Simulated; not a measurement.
bcc Fe, treated with PBEsol (PAW).

Settings: plane-wave cutoff 520 eV, 32×32×32 k mesh, Fermi–Dirac smearing of width 0.0445 eV, spin-polarised with parallel moments, scalar-relativistic PAW data made under PBE.

Computed at the level's own relaxed cell.

```xyz
1
Lattice="-1.3938 1.3938 1.3938 1.3938 -1.3938 1.3938 1.3938 1.3938 -1.3938" Properties=species:S:1:pos:R:3 pbc="T T T"
Fe     0.0000     0.0000     0.0000
```

### Question
Give the elastic tensor (Voigt notation, GPa, ions relaxed, in the Cartesian axes of the cell as printed).

### Answer

```
  329.7   176.9   176.9     0.0     0.0     0.0
  176.9   329.7   176.9     0.0     0.0     0.0
  176.9   176.9   329.7     0.0     0.0     0.0
    0.0     0.0     0.0   134.3     0.0     0.0
    0.0     0.0     0.0     0.0   134.3     0.0
    0.0     0.0     0.0     0.0     0.0   134.3
```

Measured, for comparison: elastic constant C11 243 GPa (4 K, not corrected to a static lattice, sources range from 236 to 243; as tabulated in Sha and Cohen (2006), arXiv:cond-mat/0612308); elastic constant C12 138 GPa (4 K, not corrected to a static lattice, sources range from 134 to 138; as tabulated in Sha and Cohen (2006), arXiv:cond-mat/0612308); elastic constant C44 122 GPa (4 K, not corrected to a static lattice; as tabulated in Sha and Cohen (2006), arXiv:cond-mat/0612308). Computed less measured: elastic constant C11 +36 % (+36 % to +40 % over the range), elastic constant C12 +28 % (+28 % to +32 % over the range), elastic constant C44 +10 %.

Computed values are for the static lattice.
